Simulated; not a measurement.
Problem. InSb (zinc blende, space group No. 216) is relaxed with HSE06 (plane waves, PAW). What lattice parameters of the conventional cell result?

Solution. a = 6.547 Å.

Problem. Is it a metal or does it have a gap at this level?

Solution. A gap of 0.29 eV, direct.

Measured, for comparison: gap (eV) 0.26 [E0, Γ; static lattice; as given in arXiv:2302.06325] against 0.29 (0.03 with spin–orbit coupling); a (Å) 6.468 [static lattice; 0 K; as given in Daniel Mejia-Rodriguez, S. B. Trickey, Physical review. B. (2018), arXiv:1807.09216] against 6.547. The calculation is for a static lattice.

Space group F-43m (zinc blende). The cell was relaxed with HSE06 under the symmetry of its start. The hybrid was solved on a coarse mesh, the path and, where they were found, the r²SCAN edge points; its band edges are the extreme levels among these. Spin–orbit coupling is left out wherever it is not named.

Potentials: the later of the program's two PAW sets.
